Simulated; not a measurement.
## How the band gap of GeS (Pnma, No. 62) moves with the method

The reference, 1.65 eV (measured, room temperature, not corrected to a static lattice, our sources range from 1.58 to 1.65; as tabulated in Setten et al. (2017), arXiv:1709.07349), can be set beside the levels below, which leave out spin–orbit coupling: it changes the gap of this solid of fairly light elements only little.

```json
[
 {"level (code)": "LDA", "value (eV)": "0.73 (indirect)", "cell (Å³/atom)": "18.96"},
 {"level (code)": "PBE", "value (eV)": "1.24 (direct)", "cell (Å³/atom)": "22.03"},
 {"level (code)": "PBEsol", "value (eV)": "0.84 (indirect)", "cell (Å³/atom)": "19.57"},
 {"level (code)": "PBE-D3(BJ)", "value (eV)": "1.23", "cell (Å³/atom)": "21.36"},
 {"level (code)": "PBE-D4", "value (eV)": "0.97", "cell (Å³/atom)": "19.98"},
 {"level (code)": "HSE06", "value (eV)": "1.71 (direct)", "cell (Å³/atom)": "21.75"},
 {"level (code)": "G0W0@PBEsol", "value (eV)": "1.59 (indirect)", "cell (Å³/atom)": "20.48"}
]
```

Computed values are for a static lattice. Spin–orbit coupling is included only where a level's name says +SOC; with heavier elements it mostly lowers gaps and can invert bands.  LDA, PBE, PBEsol, PBE-D3(BJ), PBE-D4, HSE06: the gap is read on the k mesh or supercell of the run alone and can be too large. LDA: LDA has no dispersion term either, though it tends to give short spacings of layers, chains or molecules. PBE, HSE06: for this layered solid the relaxed cell lies over 5 % above the published volume, where the minimum can be shallow. PBE, PBEsol, HSE06: the cell comes from a level without a dispersion term, which matters for the spacing of layers, chains or molecules. PBE-D3(BJ), PBE-D4: a distance lies near a switch of the dispersion term, which can move the cell. G0W0@PBEsol: filled d or f shells below the valence bands can shift G0W0 gaps through exchange with them, which wasn't tested here. Values are at the level's own equilibrium cell; G0W0@PBEsol at the measured cell. Cutoffs and k meshes differ between the levels. The program's density-functional and Hartree–Fock values are scalar-relativistic unless marked +SOC, with PAW data made under PBE.

The program is a first-principles code.
